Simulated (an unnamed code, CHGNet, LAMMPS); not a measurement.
**Ladder of methods for the cohesive energy of fcc Ni**

Reference value: 4.48 eV/atom (measured, static lattice: zero-point vibration energy added; as tabulated in Mejia-Rodriguez and Trickey (2018), arXiv:1807.09216).

| level (code) | value (eV/atom) | cell (Å³/atom) |
|---|---|---|
| MEAM library.meam-Ni (LAMMPS) | 4.45 | 10.90 |
| CHGNet-r²SCAN | 4.91 | 10.53 |
| LDA (unnamed code) | … | 10.03 |
| PBE (unnamed code) | 4.76 | 10.89 |
| PBEsol (unnamed code) | … | 10.38 |
| RPBE (unnamed code) | … | 11.21 |
| PBE-D4 (unnamed code) | … | 10.56 |
| r²SCAN (unnamed code) | 4.65 | 10.52 |
| r²SCAN-D4 (unnamed code) | 4.81 | 10.42 |
| HSE06 (unnamed code) | 3.25 | 10.82 |
| HSE06-D3(BJ) (unnamed code) | 3.84 | 10.30 |
| r²SCANh (unnamed code) | 3.96 | 10.52 |

### Question
Some entries are withheld; supply them.

### Answer

- LDA (unnamed code), value (eV/atom): 6.09
- PBEsol (unnamed code), value (eV/atom): 5.47
- RPBE (unnamed code), value (eV/atom): 4.17
- PBE-D4 (unnamed code), value (eV/atom): 5.22

Errors against the reference: MEAM library.meam-Ni -0.03 eV/atom, CHGNet-r²SCAN +0.43 eV/atom, LDA +1.61 eV/atom, PBE +0.28 eV/atom, PBEsol +0.99 eV/atom, RPBE -0.31 eV/atom, PBE-D4 +0.74 eV/atom, r²SCAN +0.17 eV/atom, r²SCAN-D4 +0.33 eV/atom, HSE06 -1.23 eV/atom, HSE06-D3(BJ) -0.64 eV/atom, r²SCANh -0.52 eV/atom.

Leaving aside CHGNet-r²SCAN (doubt noted below), HSE06 (doubt noted below), HSE06-D3(BJ) (doubt noted below), r²SCANh (doubt noted below): Of the ranked levels MEAM library.meam-Ni (-0.03 eV/atom) comes nearest. Farthest off among them: LDA (+1.61 eV/atom). Within 0.5 eV/atom: MEAM library.meam-Ni, PBE, RPBE, r²SCAN, r²SCAN-D4.

Free atoms are spin-polarised, in the lowest state found; at levels without +SOC their spin–orbit coupling is left out. Spin-polarised runs: LDA (parallel moments), PBE (parallel moments), PBEsol (parallel moments), RPBE (parallel moments), PBE-D4 (parallel moments), r²SCAN (parallel moments), r²SCAN-D4 (parallel moments), HSE06 (parallel moments), HSE06-D3(BJ) (parallel moments), r²SCANh (parallel moments). CHGNet-r²SCAN: free atoms can lie outside what these potentials were trained on. HSE06, HSE06-D3(BJ), r²SCANh: the free atom's electronic state is in doubt. Each level is taken at its own relaxed cell. Cutoffs and k meshes differ between the levels. The unnamed code's density-functional and Hartree–Fock values are scalar-relativistic unless marked +SOC, with PAW data made under PBE.

Empirical potentials (MEAM library.meam-Ni) are fitted to chosen data: where that held the value shown, agreement is built in, and what lay outside the fit can be far off. Machine-learned potentials (CHGNet-r²SCAN) are trained on DFT data: a solid inside that data is no test of them.

Differences are worked out from the printed values.
